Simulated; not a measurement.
**Data sheet: Ni (DFT)**

Ni:
```cif
data_Ni
_chemical_formula_sum 'Ni1'
_space_group_name_H-M_alt 'P 1'
_space_group_IT_number 1
_cell_length_a 2.44421
_cell_length_b 2.44421
_cell_length_c 2.44421
_cell_angle_alpha 60.000
_cell_angle_beta 60.000
_cell_angle_gamma 60.000
loop_
_space_group_symop_operation_xyz
  'x, y, z'
loop_
_atom_site_label
_atom_site_type_symbol
_atom_site_fract_x
_atom_site_fract_y
_atom_site_fract_z
_atom_site_occupancy
Ni1 Ni 0.00000 0.00000 0.00000 1
```

Space group Fm-3m (No. 225), fcc (Cu type); conventional cell a = 3.457 Å, b = 3.457 Å, c = 3.457 Å, α = 90.00°, β = 90.00°, γ = 90.00°.

Method: the unnamed program at the PBEsol level (PAW). Structure relaxed to zero pressure with the same functional. Other levels are named where they apply.

Cell and energy:

```json
{
  "volume_per_atom": "10.33 Å³",
  "density": "9.44 g/cm³"
}
```

Electronic structure:

```json
{
 "electronic_character": "metallic (no gap)",
 "Density of states at the Fermi level": "3.9 states/eV per atom (mean over ±0.08 eV)"
}
```

Magnetism:

```json
{
  "magnetic_order": "non-magnetic (starting moments vanished)"
}
```

Mechanics:

```json
{
  "Bulk modulus (Birch–Murnaghan fit)": "235 GPa",
  "Pressure derivative B′": "4.8",
  "Elastic constants (relaxed ions, GPa)": "C11 = 307, C12 = 200, C44 = 144",
  "mechanical_stability": "stable (all eigenvalues of C positive)",
  "hill_bulk_and_shear_moduli": "235 and 97.1 GPa",
  "Young's modulus": "256 GPa",
  "Poisson's ratio": "0.32",
  "debye_temperature_from_the_elastic_constants": "491 K"
}
```

Measured values beside these (the calculation is for a static lattice, so differences also hold thermal and zero-point effects unless the basis says static lattice):

| quantity | measured | PBEsol | basis and source |
|---|---|---|---|
| a (Å) | 3.508 | 3.457 | static lattice; 0 K; static lattice: zero-point anharmonic expansion removed; as given in Daniel Mejia-Rodriguez, S. B. Trickey, Physical review. B. (2018), arXiv:1807.09216 |
| B₀ (GPa) | 192 | 235 | static lattice; 0 K; 0 K value with the zero-point phonon effect removed; as given in Daniel Mejia-Rodriguez, S. B. Trickey, Physical review. B. (2018), arXiv:1807.09216 |
| C11 (GPa) | 261 | 307 | 0 K or low temperature; 0 K; low-temperature values given for 0 K; zero-point effects included; as given in Changle Li, Song Lu, Levente Vitos, Scripta Materialia (2021), arXiv:2102.01972 |
| C12 (GPa) | 151 | 200 | 0 K or low temperature; 0 K; low-temperature values given for 0 K; zero-point effects included; as given in Changle Li, Song Lu, Levente Vitos, Scripta Materialia (2021), arXiv:2102.01972 |
| C44 (GPa) | 132 | 144 | 0 K or low temperature; 0 K; low-temperature values given for 0 K; zero-point effects included; as given in Changle Li, Song Lu, Levente Vitos, Scripta Materialia (2021), arXiv:2102.01972 |

The PBEsol relaxation kept the symmetry of its start. The workflow began spin-polarised and lost its moments. Textbook magnetic order: ferromagnetic. As this level gives no gap, shear constants depend on the k-mesh and smearing (Fermi–Dirac, 0.1 eV here). On the denser mesh and wider smearing of the elastic run this cell carries a stress of 0.6 GPa.

Potentials: the later of the program's two PAW sets.
